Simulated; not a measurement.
Ge (diamond): measured values beside static-lattice DFT from the program (plane waves, PAW), each functional on its own relaxed cell.

Basis and source of the measured values:
- a, V: static lattice; 0 K; static lattice: zero-point anharmonic expansion removed; as given in Daniel Mejia-Rodriguez, S. B. Trickey, Physical review. B. (2018), arXiv:1807.09216
- gap: static lattice; measured zero-point renormalisation of 52 meV added back; as given in Anna Miglio, Véronique Brousseau-Couture, Emile Godbout et al., npj Computational Materials (2020), arXiv:2011.12765

| quantity | measured | LDA | PBE | PBE+D3(BJ) | PBEsol | r²SCAN | r²SCAN+D4 |
|---|---|---|---|---|---|---|---|
| a (Å) | ? | 5.622 | 5.762 | 5.700 | 5.676 | 5.672 | 5.654 |
| V (Å³/atom) | ? | 22.21 | 23.91 | 23.15 | 22.86 | 22.81 | 22.59 |
| gap (eV) | ? | 0.00 | 0.00 | 0.00 | 0.00 | 0.37 | 0.46 |

Question: Fill in the missing entries.

Answer: 
- a (Å), measured: 5.644
- V (Å³/atom), measured: 22.47
- gap (eV), measured: 0.79

Errors where the measurement is reduced to the static lattice: a: LDA -0.4 %, PBE 2.1 %, PBE+D3(BJ) 1.0 %, PBEsol 0.6 %, r²SCAN 0.5 %, r²SCAN+D4 0.2 %; V: LDA -1.2 %, PBE 6.4 %, PBE+D3(BJ) 3.0 %, PBEsol 1.7 %, r²SCAN 1.5 %, r²SCAN+D4 0.5 %; gap: LDA -100.0 %, PBE -100.0 %, PBE+D3(BJ) -100.0 %, PBEsol -100.0 %, r²SCAN -53.2 %, r²SCAN+D4 -41.7 %.

All cells were relaxed under the symmetry of their starts (and spin orders); stability against distortions was not tested throughout. Spin–orbit coupling is left out wherever it is not named.

Potentials: the earlier of the program's two PAW sets. The files were generated under PBE; for other functionals the program regenerates the frozen cores, and for LDA and PBEsol the local potential too.

The program is a plane-wave DFT code.
